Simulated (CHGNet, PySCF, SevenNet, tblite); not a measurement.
# Ladder of methods for the cohesive energy of zinc-blende AlSb

Reference value: 3.31 eV/atom (measured, zero-point energy (9/8 kB θD) added and atomic spin-orbit splittings removed, spin-orbit-averaged atoms; as tabulated in Paulus et al. (1996), arXiv:cond-mat/9605064).

```tsv
level (code)	value (eV/atom)	cell (Å³/atom)	error (eV/atom)
GFN1-xTB (tblite)	6.31	26.01	+3.00
CHGNet 0.3.0 (CHGNet)	3.30	29.91	-0.01
SevenNet-0 (SevenNet)	3.08	30.23	-0.23
SevenNet-l3i5 (SevenNet)	3.12	30.33	-0.19
PBE (PySCF)	3.10 ± 0.05	30.43	-0.21
```

A ± on a computed value is a rough bar: the spread of its extrapolation, a floor set from checks against published values, or a statistical error. Density-functional levels without +SOC have no spin–orbit coupling, which shifts binding energies of heavy elements. GFN1-xTB: the free atoms are run in the same model without spin. GFN1-xTB: the method was fitted mainly to molecules. GFN1-xTB: the run uses a supercell at the zone centre in place of a k mesh. CHGNet 0.3.0, SevenNet-0, SevenNet-l3i5: free atoms can lie outside what these potentials were trained on. CHGNet 0.3.0: the energies of CHGNet 0.3.0 hold corrections fitted to measured formation enthalpies. Each level is taken at its own relaxed cell.

Machine-learned potentials (CHGNet 0.3.0, SevenNet-0, SevenNet-l3i5) are trained on DFT data, which may include these solids.

Differences are worked out from the printed values.
